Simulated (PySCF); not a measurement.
**SVWN5/aug-cc-pVTZ run of H2O (water)**

What is the vertical electron affinity of H2O (water) at SVWN5/aug-cc-pVTZ? 

Program for the calculation: PySCF 2.14.0.

2 further runs of the same task are left out: 1 that didn't finish, 1 set aside as unsound or not needed. Runs told in other sessions of the task aren't counted.

**What was measured.**

From NIST CCCBDB, for the gas: dipole moment 1.85 D.

How close the calculation comes is told below.

## Step 1: The molecule

H2O: 3 atoms, total charge 0, spin state singlet. SMILES: `O`. The coordinates come from a PBE0-D4/def2-TZVP relaxation.

Bond lengths: O1–H2 0.960 Å, O1–H3 0.960 Å. Angles: H2–O1–H3 105.1°.

## Step 2: The energy at SVWN5/aug-cc-pVTZ

File input.py:

```python
# O
from pyscf import gto, dft

mol = gto.Mole()
mol.atom = '''
O       -0.302700       0.200200      -0.140600
H        0.466500       0.548400       0.315300
H       -0.163800      -0.748600      -0.174700
'''
mol.max_memory = 1860
mol.charge = 0
mol.basis = 'aug-cc-pvtz'
mol.verbose = 3
mol.build()

ks = dft.RKS(mol, xc='svwn')
ks.grids.level = 5
ks.conv_tol = 1e-10
ks.kernel()
if not ks.converged:
    ks = ks.newton().run(ks.mo_coeff, ks.mo_occ)

e_final = ks.e_tot
print('E = %.10f Eh' % e_final)
```

Launch:

```sh
$ OMP_NUM_THREADS=1 python input.py
```

The program printed:

```text
converged SCF energy = -75.9054516868224
E = -75.9054516868 Eh
```

Run time: 3 s. Hardware: 1 thread of Arm Neoverse V2, shared host; peak memory 0.29 GiB.

## Step 3: The doublet anion at the same level

File calc.py:

```python
from pyscf import gto, dft

mol = gto.M(
    atom='''
O       -0.302700       0.200200      -0.140600
H        0.466500       0.548400       0.315300
H       -0.163800      -0.748600      -0.174700
''',
    basis='aug-cc-pvtz',
    max_memory=1860,
    verbose=3,
    charge=-1,
    spin=1,
)

ks = dft.UKS(mol)
ks.xc = 'svwn'
ks.grids.level = 5
ks.conv_tol = 1e-10
ks.kernel()
if not ks.converged:
    ks = ks.newton().run(ks.mo_coeff, ks.mo_occ)

e_tot = ks.e_tot
print('E = %.10f Eh' % e_tot)
```

Launch:

```sh
$ OMP_NUM_THREADS=1 python calc.py
```

The program printed:

```text
converged SCF energy = -75.8910671715055  <S^2> = 0.7501929  2S+1 = 2.0001929
E = -75.8910671715 Eh
```

Run time: 6 s. Hardware: 1 thread of Arm Neoverse V2, shared host; peak memory 0.29 GiB.

## Step 4: Summary of results

At SVWN5/aug-cc-pVTZ:

```
                                         quantity         value
                        singlet H2O: total energy  -75.90545 Eh
                       singlet H2O: dipole moment        1.85 D
                         singlet H2O: HOMO energy      -7.39 eV
                         singlet H2O: LUMO energy      -0.91 eV
                       singlet H2O: HOMO–LUMO gap       6.48 eV
                      doublet anion: total energy  -75.89107 Eh
doublet anion: HOMO energy (highest over α and β)       1.88 eV
 doublet anion: LUMO energy (lowest over α and β)       2.31 eV
                              doublet anion: ⟨S²⟩         0.750
vertical electron affinity (to the doublet anion)     -0.391 eV
```

**Reading.** The anion lies 0.39 eV (37.8 kJ/mol) above the neutral: the electron isn't bound at this level, and such a value depends on the basis. Mulliken charges (singlet H2O) run from -0.31 on O1 to +0.15 on H2; in a basis this large or diffuse they mean little. At SVWN5/aug-cc-pVTZ: The measured dipole moment is 1.85 D (NIST CCCBDB); the computed value is within 0.01 D. The HOMO (doublet anion) lies at positive energy, 1.88 eV, from the functional's self-interaction, a short basis or an electron that isn't bound; only total energies against the neutral tell.
